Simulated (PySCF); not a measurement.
**NO+ (SMILES N#[O+]) at CAM-B3LYP/aug-cc-pVTZ**

Aim: the vertical singlet–triplet gap of NO+ at CAM-B3LYP/aug-cc-pVTZ, from 2 runs. 

The results are computed with PySCF 2.14.0.

2 further runs of the same task are left out: 2 set aside as unsound or not needed. Runs told in other sessions of the task aren't counted.

## (1) The system as given

The species is NO+ (2 atoms), meant as a singlet with charge +1. SMILES: `N#[O+]`. The bond length is the measured one.

Bond lengths: N1–O2 1.063 Å.

## (2) A single-point energy at CAM-B3LYP/aug-cc-pVTZ

Contents of start.xyz:

```xyz
2

N      0.000000     0.000000     0.000000
O      0.000000     0.000000     1.063220
```

Contents of calc.py:

```python
from pyscf import gto, dft

molecule = gto.M(
    atom='start.xyz',
    basis='aug-cc-pvtz',
    verbose=4,
    charge=1,
    max_memory=1860,
    spin=0,
)

mf = dft.RKS(molecule)
mf.xc = 'cam-b3lyp'
mf.conv_tol = 1e-10
mf.grids.level = 5
mf.kernel()
if not mf.converged:
    mf = mf.newton().run(mf.mo_coeff, mf.mo_occ)

e_tot = mf.e_tot
print('E(%s) = %.9f' % ('CAM-B3LYP', e_tot))
```

On the command line:

```console
$ OMP_NUM_THREADS=1 python calc.py
```

What it wrote:

```text
PySCF version 2.14.0

[INPUT] num. atoms = 2
[INPUT] num. electrons = 14
[INPUT] charge = 1
[INPUT] spin (= nelec alpha-beta = 2S) = 0
[INPUT] symmetry False subgroup None
[INPUT] Mole.unit = angstrom
[INPUT] Symbol           X                Y                Z      unit          X                Y                Z       unit  Magmom
[INPUT]  1 N      0.000000000000   0.000000000000   0.000000000000 AA    0.000000000000   0.000000000000   0.000000000000 Bohr   0.0
[INPUT]  2 O      0.000000000000   0.000000000000   1.063220000000 AA    0.000000000000   0.000000000000   2.009194610160 Bohr   0.0

nuclear repulsion = 27.8718645355806
number of shells = 26
number of NR pGTOs = 116
number of NR cGTOs = 92
basis = aug-cc-pvtz
ecp = {}

******** <class 'pyscf.dft.rks.RKS'> ********
method = RKS
initial guess = minao
damping factor = 0
level_shift factor = 0
DIIS = <class 'pyscf.scf.diis.CDIIS'>
diis_start_cycle = 1
diis_space = 8
diis_damp = 0
SCF conv_tol = 1e-10
SCF conv_tol_grad = None
SCF max_cycles = 50
direct_scf = True
direct_scf_tol = 1e-13
XC library pyscf.dft.libxc version 7.0.0
    S. Lehtola, C. Steigemann, M. J.T. Oliveira, and M. A.L. Marques.,  SoftwareX 7, 1–5 (2018)
XC functionals = cam-b3lyp
    T. Yanai, D. P. Tew, and N. C. Handy.,  Chem. Phys. Lett. 393, 51 (2004)
radial grids:
    Treutler-Ahlrichs [JCP 102, 346 (1995); DOI:10.1063/1.469408] (M4) radial grids

becke partition: Becke, JCP 88, 2547 (1988); DOI:10.1063/1.454033
pruning grids: <function nwchem_prune>
grids dens level: 5
symmetrized grids: False
atomic radii adjust function: <function treutler_atomic_radii_adjust>
small_rho_cutoff = 0
Set gradient conv threshold to 1e-05
Initial guess from minao.
tot grids = 85096
init E= -130.280810362622
  HOMO = -0.484136419375911  LUMO = -0.0898175957012525  gap/eV = 10.72996
cycle= 1 E= -129.44889271158  delta_E= 0.832  |g|= 0.651  |ddm|= 1.21
  HOMO = -1.08186410701578  LUMO = -0.53703432082548  gap/eV = 14.82557
cycle= 2 E= -129.372374186417  delta_E= 0.0765  |g|= 1.05  |ddm|= 0.615
  HOMO = -1.02846311173056  LUMO = -0.481375768611055  gap/eV = 14.88700
cycle= 3 E= -129.535023162185  delta_E= -0.163  |g|= 0.236  |ddm|= 0.393
  HOMO = -0.996003770273827  LUMO = -0.437046589957287  gap/eV = 15.21000
cycle= 4 E= -129.54273731414  delta_E= -0.00771  |g|= 0.0146  |ddm|= 0.0795
  HOMO = -0.991656876620652  LUMO = -0.430730804736346  gap/eV = 15.26358
cycle= 5 E= -129.542771176702  delta_E= -3.39e-05  |g|= 0.00167  |ddm|= 0.0124
  HOMO = -0.991109907899133  LUMO = -0.430328239748498  gap/eV = 15.25965
cycle= 6 E= -129.542771618514  delta_E= -4.42e-07  |g|= 0.000194  |ddm|= 0.00204
  HOMO = -0.991156991378155  LUMO = -0.430375895213155  gap/eV = 15.25963
cycle= 7 E= -129.542771625959  delta_E= -7.45e-09  |g|= 2.06e-05  |ddm|= 0.00022
  HOMO = -0.991155042633924  LUMO = -0.430374337692765  gap/eV = 15.25962
cycle= 8 E= -129.542771626049  delta_E= -9.04e-11  |g|= 4.09e-06  |ddm|= 2.22e-05
  HOMO = -0.991154617429572  LUMO = -0.430374265685279  gap/eV = 15.25961
Extra cycle  E= -129.542771626043  delta_E= 5.83e-12  |g|= 7.47e-06  |ddm|= 3.66e-06
converged SCF energy = -129.542771626043
E(CAM-B3LYP) = -129.542771626
```

It took 6.6 s on 1 thread of Arm Neoverse V2, shared host; peak memory 0.42 GiB.

## (3) The triplet, same level

Contents of input.py:

```python
from pyscf import gto, dft

mol = gto.M(
    atom='N 0.000000 0.000000 0.000000; O 0.000000 0.000000 1.063220',
    max_memory=1860,
    spin=2,
    charge=1,
    verbose=4,
    basis='aug-cc-pvtz',
)

myscf = dft.UKS(mol)
myscf.xc = 'cam-b3lyp'
myscf.conv_tol = 1e-10
myscf.grids.level = 5
myscf.kernel()
if not myscf.converged:
    myscf = myscf.newton().run(myscf.mo_coeff, myscf.mo_occ)

e_tot = myscf.e_tot
print('E = %.10f Eh' % e_tot)
```

On the command line:

```console
$ OMP_NUM_THREADS=1 python input.py
```

What it wrote:

```text
PySCF version 2.14.0

[INPUT] num. atoms = 2
[INPUT] num. electrons = 14
[INPUT] charge = 1
[INPUT] spin (= nelec alpha-beta = 2S) = 2
[INPUT] symmetry False subgroup None
[INPUT] Mole.unit = angstrom
[INPUT] Symbol           X                Y                Z      unit          X                Y                Z       unit  Magmom
[INPUT]  1 N      0.000000000000   0.000000000000   0.000000000000 AA    0.000000000000   0.000000000000   0.000000000000 Bohr   0.0
[INPUT]  2 O      0.000000000000   0.000000000000   1.063220000000 AA    0.000000000000   0.000000000000   2.009194610160 Bohr   0.0

nuclear repulsion = 27.8718645355806
number of shells = 26
number of NR pGTOs = 116
number of NR cGTOs = 92
basis = aug-cc-pvtz
ecp = {}

******** <class 'pyscf.dft.uks.UKS'> ********
method = UKS
initial guess = minao
damping factor = 0
level_shift factor = 0
DIIS = <class 'pyscf.scf.diis.CDIIS'>
diis_start_cycle = 1
diis_space = 8
diis_damp = 0
SCF conv_tol = 1e-10
SCF conv_tol_grad = None
SCF max_cycles = 50
direct_scf = True
direct_scf_tol = 1e-13
number electrons alpha = 8  beta = 6
XC library pyscf.dft.libxc version 7.0.0
    S. Lehtola, C. Steigemann, M. J.T. Oliveira, and M. A.L. Marques.,  SoftwareX 7, 1–5 (2018)
XC functionals = cam-b3lyp
    T. Yanai, D. P. Tew, and N. C. Handy.,  Chem. Phys. Lett. 393, 51 (2004)
radial grids:
    Treutler-Ahlrichs [JCP 102, 346 (1995); DOI:10.1063/1.469408] (M4) radial grids

becke partition: Becke, JCP 88, 2547 (1988); DOI:10.1063/1.454033
pruning grids: <function nwchem_prune>
grids dens level: 5
symmetrized grids: False
atomic radii adjust function: <function treutler_atomic_radii_adjust>
small_rho_cutoff = 0
Set gradient conv threshold to 1e-05
tot grids = 85096
init E= -130.280810362622

[... the frontier-level lines of each cycle are left out ...]



cycle= 1 E= -129.116997045269  delta_E= 1.16  |g|= 0.543  |ddm|= 1.05


cycle= 2 E= -128.935061451533  delta_E= 0.182  |g|= 0.993  |ddm|= 0.672


cycle= 3 E= -129.247933475033  delta_E= -0.313  |g|= 0.202  |ddm|= 0.393


cycle= 4 E= -129.259939021859  delta_E= -0.012  |g|= 0.0213  |ddm|= 0.0749


cycle= 5 E= -129.260768596909  delta_E= -0.00083  |g|= 0.0109  |ddm|= 0.036


cycle= 6 E= -129.261108919323  delta_E= -0.00034  |g|= 0.00629  |ddm|= 0.023


cycle= 7 E= -129.26122893322  delta_E= -0.00012  |g|= 0.00162  |ddm|= 0.0196


cycle= 8 E= -129.261235627487  delta_E= -6.69e-06  |g|= 0.000722  |ddm|= 0.00347


cycle= 9 E= -129.261237299331  delta_E= -1.67e-06  |g|= 0.000243  |ddm|= 0.00161


cycle= 10 E= -129.26123749891  delta_E= -2e-07  |g|= 6.06e-05  |ddm|= 0.000696


cycle= 11 E= -129.261237503975  delta_E= -5.07e-09  |g|= 2.2e-05  |ddm|= 0.000127


cycle= 12 E= -129.261237504461  delta_E= -4.86e-10  |g|= 4.83e-06  |ddm|= 2.95e-05


cycle= 13 E= -129.261237504504  delta_E= -4.29e-11  |g|= 1.07e-06  |ddm|= 7.41e-06


Extra cycle  E= -129.261237504505  delta_E= -1.19e-12  |g|= 5.64e-07  |ddm|= 1.17e-06
converged SCF energy = -129.261237504505  <S^2> = 2.0113768  2S+1 = 3.007575
E = -129.2612375045 Eh
```

Wall time 14 s (1 thread of Arm Neoverse V2, shared host); peak memory 0.43 GiB.

## (4) What came out

Level: CAM-B3LYP/aug-cc-pVTZ.

```
                                        quantity          value
                           singlet: total energy  -129.54277 Eh
                            singlet: HOMO energy      -26.97 eV
                            singlet: LUMO energy      -11.71 eV
                          singlet: HOMO–LUMO gap       15.26 eV
                           triplet: total energy  -129.26124 Eh
     triplet: HOMO energy (highest over α and β)      -19.04 eV
                                   triplet: ⟨S²⟩          2.011
vertical energy of the triplet above the singlet       7.661 eV
```

At this shape the triplet lies 7.66 eV (739 kJ/mol) above the singlet.
